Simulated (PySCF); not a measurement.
**CS (carbon monosulfide) at SVWN5/cc-pVTZ**

Aim: the vertical ionisation energy of CS (carbon monosulfide) at SVWN5/cc-pVTZ, from 2 runs. The job is set up through a Python script.

Program for the calculation: PySCF 2.14.0.

5 further runs of the same task are left out: 5 set aside as unsound or not needed.

**What was measured.**

NIST CCCBDB quotes, for the gas: dipole moment 1.98 D.

The runs below are set against these values where they give the same quantity.

**1. The system as given**

CS has 2 atoms, charge 0, and is taken as a singlet. SMILES: `[C-]#[S+]`. The bond length is the measured one.

Bond lengths: C1–S2 1.535 Å.

**2. A single-point energy at SVWN5/cc-pVTZ**

input.py reads:

```python
# carbon monosulfide
from pyscf import gto, dft

mol = gto.M(
    atom='''
C      0.000000     0.000000     0.000000
S      0.000000     0.000000     2.900618
''',
    max_memory=1860,
    verbose=3,
    spin=0,
    unit='bohr',
    basis='cc-pvtz',
    charge=0,
)

mf = dft.RKS(mol)
mf.xc = 'svwn'
mf.conv_tol = 1e-10
mf.grids.level = 5
mf.kernel()
if not mf.converged:
    mf = mf.newton().run(mf.mo_coeff, mf.mo_occ)

energy = mf.e_tot
print('E(%s) = %.9f' % ('SVWN5', energy))
```

The run is started by

```bash
OMP_NUM_THREADS=1 python input.py
```

Output:

```text
converged SCF energy = -434.518568509352
E(SVWN5) = -434.518568509
```

It took 2.7 s on 1 thread of Arm Neoverse V1, shared host; peak memory 0.2 GiB.

**3. The doublet cation at the same level**

run.py reads:

```python
from pyscf import gto, dft

molecule = gto.M(
    atom='''
C    0.000000   0.000000   0.000000
S    0.000000   0.000000   1.534941
''',
    spin=1,
    verbose=3,
    basis='cc-pvtz',
    max_memory=1860,
    charge=1,
)

mf = dft.UKS(molecule)
mf.xc = 'svwn'
mf.grids.level = 5
mf.conv_tol = 1e-10
mf.kernel()
if not mf.converged:
    mf = mf.newton().run(mf.mo_coeff, mf.mo_occ)

e_tot = mf.e_tot
print('Final energy', e_tot)
```

The run is started by

```bash
OMP_NUM_THREADS=1 python run.py
```

Output:

```text
converged SCF energy = -434.097128123242  <S^2> = 0.78143058  2S+1 = 2.0311874
Final energy -434.0971281232419
```

Wall time 4.8 s (1 thread of Arm Neoverse V1, shared host); peak memory 0.2 GiB.

**4. Outcome**

Level: SVWN5/cc-pVTZ.

| quantity | value |
| --- | --- |
| singlet CS: total energy | -434.51857 Eh |
| singlet CS: dipole moment | 2.00 D |
| singlet CS: HOMO energy | -7.35 eV |
| singlet CS: LUMO energy | -3.48 eV |
| singlet CS: HOMO–LUMO gap | 3.88 eV |
| doublet cation: total energy | -434.09713 Eh |
| doublet cation: HOMO energy (highest over α and β) | -17.11 eV |
| doublet cation: LUMO energy (lowest over α and β) | -15.42 eV |
| doublet cation: ⟨S²⟩ | 0.781 |
| vertical ionisation energy (to the doublet cation) | 11.468 eV |

What this shows: Removing an electron at fixed nuclei costs 11.47 eV (264 kcal/mol). −ε(HOMO) before ionisation, 7.35 eV, is 4.12 eV below this ionisation energy. At SVWN5/cc-pVTZ: Experiment gives 1.98 D for the dipole moment (NIST CCCBDB), so the computed value is 0.02 D (0.9 %) too high.
